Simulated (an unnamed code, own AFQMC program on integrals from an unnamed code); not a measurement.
# MgS2 (singlet): AFQMC on the coupled-cluster ladder at distance Mg1–S2 = 2.749 Å, cc-pVDZ, part 2 of 2

unnamed code, Gaussian basis, and an in-house AFQMC program on its integrals; all values are calculated; cc-pVDZ, frozen cores.

## 12. Free-projection AFQMC, CISD trial on RHF

It reads the integrals that the CCSD(T) run on this determinant wrote.

Launch:

```bash
$ afqmc ham --method free --trial cisd --walkers 60 --time-step 0.03 --max-blocks 80 --target-error 0.00045 --factor-cut 1e-05 --seed 3208 --times 0,0.21,0.42,0.81,1.2,1.8,2.4,3 --taylor-order 8
```

Output:

```text
orbitals 39  electrons 7 7  factors 281 of 548
reference energy -994.55502695 Eh
CCSD correlation -0.37765607 Eh in 19 cycles, weight of the determinant in the CISD state 0.4776
repeat  energy at the last time / Eh  error
    10  -994.977467  0.007717
    20  -994.969839  0.004784
    30  -994.969418  0.003894
    40  -994.970991  0.003494
    50  -994.976159  0.004882
    60  -994.973388  0.004371
    70  -994.974907  0.004666
    80  -994.975858  0.004222
time / (1/Eh)  energy / Eh  error  mean overlap
  0.00  -994.933429  0.001207  2.1301
  0.21  -994.945901  0.001314  2.1329
  0.42  -994.954299  0.001329  2.1307
  0.81  -994.962465  0.001574  2.1381
  1.20  -994.965270  0.001825  2.1781
  1.80  -994.970094  0.002109  2.2239
  2.40  -994.968883  0.003061  2.2846
  3.00  -994.975858  0.004222  2.2989
energy -994.975858 +/- 0.004222 Eh
```

Hardware: 1 thread of Arm Neoverse N1, shared host.

Energy -27074.6724 ± 0.1149 eV. The run doesn't count as converged. Caveats: remainder of the start not in the error; error above the target; large difference.

## 13. Phaseless AFQMC, CISD trial on RHF (settings varied)

It reads the integrals that the CCSD(T) run on this determinant wrote.

Launch:

```bash
$ afqmc ham --method phaseless --trial cisd --walkers 160 --populations 1 --least-time 40 --time-step 0.04 --steps-per-block 50 --equilibration-blocks 2 --max-blocks 20 --target-error 0.0009 --factor-cut 0.0001 --seed 6818 --release-times 0.5,1,2 --release-step 0.02 --release-every 1 --taylor-order 6
```

Output:

```text
orbitals 39  electrons 7 7  factors 227 of 548
reference energy -994.55502695 Eh
CCSD correlation -0.37765248 Eh in 19 cycles, weight of the determinant in the CISD state 0.4776
energy of the start -994.932679 Eh
 block  time / (1/Eh)  mean weight  energy / Eh
     1     2.000  0.9975  -994.945980
     2     4.000  1.0037  -994.963397
     3     6.000  0.9870  -994.956165
     4     8.000  0.9900  -994.963748
     5    10.000  0.9977  -994.963310
     6    12.000  0.9938  -994.955427
     7    14.000  0.9934  -994.953279
     8    16.000  1.0079  -994.965545
     9    18.000  0.9913  -994.962661
    10    20.000  0.9969  -994.960997
    11    22.000  1.0093  -994.958555
    12    24.000  0.9934  -994.948093
    13    26.000  0.9961  -994.975463
    14    28.000  1.0030  -994.959913
    15    30.000  0.9966  -994.976032
    16    32.000  1.0069  -994.956563
    17    34.000  1.0110  -994.966334
    18    36.000  0.9897  -994.969192
    19    38.000  1.0035  -994.958001
    20    40.000  1.0027  -994.944453
    21    42.000  0.9939  -994.951798
    22    44.000  1.0042  -994.969907
blocks merged  error / Eh  count
     1  0.001863  20
     2  0.001758  10
released: time / (1/Eh)  energy / Eh  error  mean overlap
  0.50  -994.962243  0.002957  1.0028
  1.00  -994.965845  0.002755  0.9843
  2.00  -994.965119  0.004515  1.0259
energy -994.960775 +/- 0.001863 Eh
```

Energy -27074.2619 ± 0.0507 eV. The run doesn't count as converged. Caveats: constraint bias not in the error; error not settled; error above the target; large difference.

## 14. UHF

in.yaml

```yaml
crystal:
  periodic: [false, false, false]
  atoms:
    - {symbol: Mg, position_ang: [0.000000, 0.000000, 0.158836]}
    - {symbol: S, position_ang: [0.000000, 0.000000, -2.590164]}
    - {symbol: S, position_ang: [0.000000, 0.000000, 2.431329]}
basis:
  gaussian: {orbitals: cc-pVDZ}
magnetization: {spin_polarized: true, initial_magnetization: 0}
hamiltonian: {xc: hf}
output: {orbitals: {seedname: orbitals}}
```

Launch:

```bash
$ dft run in.yaml --threads 1 --pin off --events-out ev --progress --plain --max-ram 1382MiB
```

Output, shortened:

```text
Functional definition: HF
  name "HF"
  cite "Fock, Z. Phys. 61, 126 (1930) doi:10.1007/BF01340294"
  parent pbe
[...]
548 factors; integrals over basis functions are off by at most 6.6e-4 eV
[...]
mean field -27067.37509440 eV, -994.7076877934 hartree, gradient 5.6e-6 eV, S^2 1.023440; 9 other end points of the search recorded, 0 dependent functions left out
reference -27067.37509440 eV, -994.7076877934 hartree; 22, 22 occupied and 32, 32 virtual orbitals, 548 factors
Total energy: -27067.37509440 eV, -994.7076877934 hartree
```

Wall time 9.5 s (1 thread of Arm Neoverse N1, shared host).

From the report: ⟨S²⟩ of the determinant 1.023 (pure singlet: 0.00). The determinant of HF (⟨S²⟩ 1.02) is far from a pure spin state, so its energy mixes those of several spin states; that is harmless only where they are near-degenerate.

## 15. CCSD(T) on UHF

in.yaml, as its differences from that of step 14:

```diff
@@ -9,3 +9,2 @@
 magnetization: {spin_polarized: true, initial_magnetization: 0}
-hamiltonian: {xc: hf}
-output: {orbitals: {seedname: orbitals}}
+correlation: {method: ccsd_t, electrons: outside_noble_gas, hamiltonian_folder: ham}
```

Same command.

Output, shortened:

```text
Functional definition: HF
  name "HF"
  cite "Fock, Z. Phys. 61, 126 (1930) doi:10.1007/BF01340294"
  parent pbe
[...]
548 factors; integrals over basis functions are off by at most 6.6e-4 eV
[...]
mean field -27067.37509440 eV, -994.7076877934 hartree, gradient 8.8e-7 eV, S^2 1.023440; 28 other end points of the search recorded, 0 dependent functions left out
determinant -27067.37509440 eV, -994.7076877934 hartree, with singles and doubles -27074.55091392 eV, -994.9713942970 hartree
determinant -27067.36658719 eV, -994.7073751591 hartree, with singles and doubles -27074.54004089 eV, -994.9709947205 hartree
determinant -27066.06834054 eV, -994.6596654747 hartree, with singles and doubles -27073.22972941 eV, -994.9228416615 hartree
determinant -27066.06560750 eV, -994.6595650373 hartree, with singles and doubles -27073.31188314 eV, -994.9258607554 hartree
[...]
determinant -27064.32798228 eV, -994.5957084886 hartree, with singles and doubles -27071.08331270 eV, -994.8439623024 hartree
determinant -27063.22098111 eV, -994.5550269459 hartree, with singles and doubles -27072.77693059 eV, -994.9062016119 hartree
determinant -27067.37509440 eV, -994.7076877934 hartree, with singles and doubles -27074.55175332 eV, -994.9714251443 hartree
determinant -27067.36658719 eV, -994.7073751591 hartree, with singles and doubles -27074.54089237 eV, -994.9710260118 hartree
15 core orbitals not correlated: weight in the atoms' cores, before any rotation towards them, 1.000 or more for the frozen orbitals, at most 0.000 for the correlated occupied ones
reference -27067.37509440 eV, -994.7076877934 hartree; 7, 7 occupied and 32, 32 virtual orbitals, 548 factors
second order -6.19397003 eV of doubles, -0.00000000 eV of singles
cycle   1  -7.17666162 eV  change   -2.7e-6 eV  update   3.9e-6
perturbative correction -0.17122773 eV, -0.0062925028 hartree
Total energy: -27074.72298374 eV, -994.9777177462 hartree
```

Run time: 44 s. Hardware: 1 thread of Arm Neoverse N1, shared host.

From the report: ⟨S²⟩ of the determinant 1.023 (pure singlet: 0.00); correlation -7.3479 eV; T1 0.015; largest double amplitude 0.05. The determinant of CCSD(T) (⟨S²⟩ 1.02) is far from a pure spin state, so its energy mixes those of several spin states; high orders of coupled cluster remove much of that, low ones don't.

This run also writes the integrals to the folder ham.

## 16. CCSDT(Q) on UHF

in.yaml, as its differences from that of step 15:

```diff
@@ -9,2 +9,2 @@
 magnetization: {spin_polarized: true, initial_magnetization: 0}
-correlation: {method: ccsd_t, electrons: outside_noble_gas, hamiltonian_folder: ham}
+correlation: {method: ccsdt_q, electrons: outside_noble_gas}
```

Launched as before.

Output, shortened:

```text
Functional definition: HF
  name "HF"
  cite "Fock, Z. Phys. 61, 126 (1930) doi:10.1007/BF01340294"
  parent pbe
[...]
1013 factors; integrals over basis functions are off by at most 2.4e-7 eV
[...]
mean field -27067.37515969 eV, -994.7076901926 hartree, gradient 8.3e-7 eV, S^2 1.023440; 28 other end points of the search recorded, 0 dependent functions left out
determinant -27067.37515969 eV, -994.7076901926 hartree, with singles and doubles -27074.55099789 eV, -994.9713973828 hartree
determinant -27067.36665313 eV, -994.7073775826 hartree, with singles and doubles -27074.54012543 eV, -994.9709978270 hartree
determinant -27066.06842060 eV, -994.6596684169 hartree, with singles and doubles -27073.22982967 eV, -994.9228453460 hartree
determinant -27066.06568011 eV, -994.6595677059 hartree, with singles and doubles -27073.31197540 eV, -994.9258641460 hartree
[...]
determinant -27063.22105411 eV, -994.5550296283 hartree, with singles and doubles -27072.77701828 eV, -994.9062048343 hartree
determinant -27067.37515969 eV, -994.7076901926 hartree, with singles and doubles -27074.55183730 eV, -994.9714282306 hartree
determinant -27067.36665313 eV, -994.7073775826 hartree, with singles and doubles -27074.54097701 eV, -994.9710291223 hartree
15 core orbitals not correlated: weight in the atoms' cores, before any rotation towards them, 1.000 or more for the frozen orbitals, at most 0.000 for the correlated occupied ones
reference -27067.37515969 eV, -994.7076901926 hartree; 7, 7 occupied and 32, 32 virtual orbitals, 1013 factors
second order -6.19399433 eV of doubles, -0.00000000 eV of singles
cycle   1  -6.91735493 eV  change   -7.2e-1 eV  update   8.0e-2
[...]
cycle  43  -7.38153108 eV  change   -3.8e-7 eV  update   1.7e-6
perturbative correction -0.01679193 eV, -0.0006170921 hartree
Total energy: -27074.77348269 eV, -994.9795735483 hartree
```

It took 2.7 min on 1 thread of Arm Neoverse N1, shared host; peak memory 0.53 GiB.

From the report: ⟨S²⟩ of the determinant 1.023 (pure singlet: 0.00); correlation -7.3983 eV; T1 0.017; largest double amplitude 0.06. The determinant of CCSDT(Q) (⟨S²⟩ 1.02) is far from a pure spin state, so its energy mixes those of several spin states; high orders of coupled cluster remove much of that, low ones don't.

## 17. Phaseless AFQMC, CISD trial on UHF

It reads the integrals that the CCSD(T) run on this determinant wrote.

Launch:

```bash
$ afqmc ham --method phaseless --trial cisd --walkers 60 --populations 1 --least-time 40 --time-step 0.005 --steps-per-block 50 --equilibration-blocks 28 --max-blocks 300 --target-error 0.00045 --factor-cut 1e-05 --start spin_pure --seed 4547 --release-times 0.24,0.51,0.99,1.62,2.4 --release-step 0.03 --release-every 4 --taylor-order 6
```

Output:

```text
orbitals 39  electrons 7 7  factors 281 of 548
reference energy -994.70768779 Eh
CCSD correlation -0.26373717 Eh in 15 cycles, weight of the determinant in the CISD state 0.8627
energy of the start -994.970759 Eh
 block  time / (1/Eh)  mean weight  energy / Eh
     1     0.250  0.9991  -994.965540
     2     0.500  0.9976  -994.966558
     3     0.750  0.9998  -994.967134
     4     1.000  0.9984  -994.971585
     5     1.250  1.0022  -994.971880
     6     1.500  0.9997  -994.975648
     7     1.750  0.9992  -994.973939
     8     2.000  0.9989  -994.975738
     9     2.250  0.9998  -994.980845
    10     2.500  0.9995  -994.977272
    11     2.750  0.9988  -994.979143
    16     4.000  0.9998  -994.973110
    21     5.250  0.9995  -994.976295
    26     6.500  0.9993  -994.973028
    31     7.750  0.9994  -994.971420
    36     9.000  0.9974  -994.974018
    41    10.250  0.9978  -994.978247
    46    11.500  1.0009  -994.972579
    51    12.750  1.0011  -994.986210
    56    14.000  1.0007  -994.982176
    61    15.250  0.9945  -994.978814
    66    16.500  0.9990  -994.983470
    71    17.750  0.9997  -994.978753
    76    19.000  0.9999  -994.979067
    81    20.250  0.9983  -994.979231
    86    21.500  1.0005  -994.977999
    91    22.750  1.0008  -994.971360
    96    24.000  1.0021  -994.975292
   101    25.250  0.9993  -994.981148
   106    26.500  0.9994  -994.978572
   111    27.750  0.9969  -994.972449
   116    29.000  1.0018  -994.975606
   121    30.250  0.9999  -994.979233
   126    31.500  0.9903  -994.969308
   131    32.750  1.0012  -994.982828
   136    34.000  1.0033  -994.976782
   141    35.250  0.9979  -994.982058
   146    36.500  0.9984  -994.975615
   151    37.750  0.9993  -994.979815
   156    39.000  1.0035  -994.976248
   161    40.250  1.0013  -994.980146
   166    41.500  1.0012  -994.977424
   171    42.750  1.0021  -994.980279
   176    44.000  1.0011  -994.979565
   181    45.250  1.0037  -994.974205
   186    46.500  1.0010  -994.975314
   191    47.750  0.9991  -994.973683
   196    49.000  1.0008  -994.977320
   201    50.250  1.0002  -994.972609
   206    51.500  1.0006  -994.972921
   211    52.750  0.9996  -994.978365
   216    54.000  1.0014  -994.977861
   221    55.250  0.9997  -994.982423
blocks merged  error / Eh  count
     1  0.000361  196
     2  0.000434  98
     4  0.000527  49
     8  0.000547  24
    16  0.000562  12
released: time / (1/Eh)  energy / Eh  error  mean overlap
  0.24  -994.978944  0.000770  0.9962
  0.51  -994.979790  0.000801  0.9766
  0.99  -994.979733  0.000713  0.9644
  1.62  -994.979393  0.000762  0.9713
  2.40  -994.978586  0.001045  1.0001
energy -994.978434 +/- 0.000547 Eh
```

Energy -27074.7425 ± 0.0149 eV. Caveats: constraint bias not in the error.

## 18. Phaseless AFQMC, single-determinant trial on UHF

It reads the integrals that the CCSD(T) run on this determinant wrote.

Launch:

```bash
$ afqmc ham --method phaseless --trial hf --walkers 120 --populations 1 --least-time 40 --time-step 0.005 --steps-per-block 20 --equilibration-blocks 112 --max-blocks 600 --target-error 0.00135 --factor-cut 1e-05 --start spin_pure --seed 1876 --taylor-order 6
```

Output:

```text
orbitals 39  electrons 7 7  factors 281 of 548
reference energy -994.70768779 Eh
CCSD correlation -0.26373717 Eh in 15 cycles, weight of the determinant in the CISD state 0.8627
energy of the start -994.707932 Eh
 block  time / (1/Eh)  mean weight  energy / Eh
     1     0.100  1.0012  -994.753143
     2     0.200  1.0012  -994.791585
     3     0.300  1.0024  -994.822278
     4     0.400  1.0018  -994.847600
     5     0.500  1.0017  -994.870980
     6     0.600  1.0019  -994.889228
     7     0.700  1.0026  -994.898630
     8     0.800  1.0015  -994.902523
     9     0.900  1.0024  -994.905948
    10     1.000  1.0011  -994.924831
    18     1.800  0.9999  -994.967127
    35     3.500  0.9991  -994.939788
    52     5.200  1.0003  -994.969418
    69     6.900  1.0013  -994.959200
    86     8.600  1.0002  -994.984072
   103    10.300  0.9992  -994.982036
   120    12.000  1.0023  -994.985258
   137    13.700  1.0013  -994.988662
   154    15.400  1.0009  -994.977894
   171    17.100  0.9989  -994.986987
   188    18.800  0.9991  -994.979882
   205    20.500  0.9982  -994.989966
   222    22.200  1.0011  -994.981173
   239    23.900  1.0010  -994.988801
   256    25.600  0.9998  -994.958822
   273    27.300  0.9998  -995.013644
   290    29.000  1.0008  -994.975808
   307    30.700  0.9997  -994.981982
   324    32.400  1.0006  -994.966998
   341    34.100  1.0021  -994.979806
   358    35.800  1.0006  -994.955618
   375    37.500  1.0005  -994.959631
   392    39.200  0.9905  -994.949636
   409    40.900  0.9989  -995.003034
   426    42.600  1.0013  -994.978664
   443    44.300  1.0020  -994.981258
   460    46.000  0.9979  -994.982318
   477    47.700  1.0001  -994.932155
   494    49.400  0.9974  -994.951757
   511    51.100  0.9995  -994.980106
   528    52.800  1.0002  -994.980633
   545    54.500  0.9991  -994.962076
   562    56.200  1.0003  -994.980784
   579    57.900  1.0005  -994.973327
   596    59.600  0.9988  -995.003646
   613    61.300  1.0019  -994.961287
   630    63.000  0.9991  -994.969899
   647    64.700  0.9978  -994.971240
   664    66.400  1.0015  -994.971922
   681    68.100  1.0008  -994.978304
   698    69.800  0.9996  -994.965581
blocks merged  error / Eh  count
     1  0.000670  600
     2  0.000874  300
     4  0.001120  150
     8  0.001355  75
    16  0.001495  37
    32  0.001835  18
    64  0.002079  9
energy -994.977752 +/- 0.001835 Eh
```

Energy -27074.7239 ± 0.0499 eV. Caveats: constraint bias not in the error.

## 19. Free-projection AFQMC, CISD trial on UHF

It reads the integrals that the CCSD(T) run on this determinant wrote.

Launch:

```bash
$ afqmc ham --method free --trial cisd --walkers 60 --time-step 0.03 --max-blocks 80 --target-error 0.00045 --factor-cut 1e-05 --seed 3208 --times 0,0.21,0.42,0.81,1.2,1.8,2.4,3 --taylor-order 8
```

Output:

```text
orbitals 39  electrons 7 7  factors 281 of 548
reference energy -994.70768779 Eh
CCSD correlation -0.26373717 Eh in 15 cycles, weight of the determinant in the CISD state 0.8627
repeat  energy at the last time / Eh  error
    10  -994.980784  0.002033
    20  -994.979309  0.001253
    30  -994.980092  0.001053
    40  -994.979757  0.000872
    50  -994.979749  0.000737
    60  -994.979731  0.000674
    70  -994.979858  0.000603
    80  -994.979966  0.000544
time / (1/Eh)  energy / Eh  error  mean overlap
  0.00  -994.971163  0.000200  1.1582
  0.21  -994.974087  0.000208  1.1564
  0.42  -994.975807  0.000255  1.1596
  0.81  -994.977304  0.000231  1.1729
  1.20  -994.978038  0.000316  1.1777
  1.80  -994.979014  0.000356  1.1752
  2.40  -994.979897  0.000462  1.1428
  3.00  -994.979966  0.000544  1.1161
energy -994.979966 +/- 0.000544 Eh
```

Energy -27074.7842 ± 0.0148 eV. Caveats: remainder of the start not in the error; start is not spin pure.

## 20. AFQMC on the ladder

On the RHF determinant, counted from CCSDT(Q) (a yardstick, not exact):

```
                                                             level  energy (eV)  from CCSDT(Q) (kcal/mol)  statistical error (kcal/mol)
                                                                HF  -27063.2210                   +270.33                                       
                                                               MP2  -27072.6450                    +53.01                                       
                                                              CCSD  -27073.4975                    +33.34                                       
                                                           CCSD(T)  -27076.0763                    -26.12                                       
                                                          CCSDT(Q)  -27074.9435                      0.00                                       
Phaseless AFQMC, single-determinant trial, step 0.005, 120 walkers  -27073.2554                    +38.93                          2.33
```

On the UHF determinant, counted from CCSDT(Q) (a yardstick, not exact):

```
                                                             level  energy (eV)  from CCSDT(Q) (kcal/mol)  statistical error (kcal/mol)
                                                                HF  -27067.3751                   +170.61                                       
                                                               MP2  -27073.5691                    +27.77                                       
                                                              CCSD  -27074.5518                     +5.11                                       
                                                           CCSD(T)  -27074.7230                     +1.16                                       
                                                          CCSDT(Q)  -27074.7735                      0.00                                       
               Phaseless AFQMC, CISD trial, step 0.005, 60 walkers  -27074.7425                     +0.72                          0.34
Phaseless AFQMC, single-determinant trial, step 0.005, 120 walkers  -27074.7239                     +1.14                          1.15
          Free-projection AFQMC, CISD trial, step 0.03, 60 walkers  -27074.7842                     -0.25                          0.34
```

The functionals' totals stand on their own zeros and serve differences with other points: PBE -27101.841 eV; r2SCAN -27112.448 eV; PBE0 -27104.182 eV; B3LYP -27116.120 eV; wB97M-V -27113.202 eV; B2PLYP -27104.061 eV.

## 21. Results

This closing draws on all 2 parts.

| quantity | value |
| --- | --- |
| CCSD(T) on RHF from CCSDT(Q) | -26.12 kcal/mol |
| Phaseless AFQMC, single-determinant trial on RHF from CCSDT(Q) | +38.93 ± 2.33 kcal/mol |
| CCSD(T) on UHF from CCSDT(Q) | +1.16 kcal/mol |
| Phaseless AFQMC, CISD trial on UHF from CCSDT(Q) | +0.72 ± 0.34 kcal/mol |
| Phaseless AFQMC, single-determinant trial on UHF from CCSDT(Q) | +1.14 ± 1.15 kcal/mol |
| Free-projection AFQMC, CISD trial on UHF from CCSDT(Q) | -0.25 ± 0.34 kcal/mol |

In words: On UHF the phaseless walk with the CISD trial lies +0.72 kcal/mol from CCSDT(Q), within three error bars. Free projection has no constraint; at the last time it gives -0.25 ± 0.34 kcal/mol, and from a start that isn't spin pure other spins can mix in. Error bars are statistical and leave out the constraint, the time step and what remains of the start.
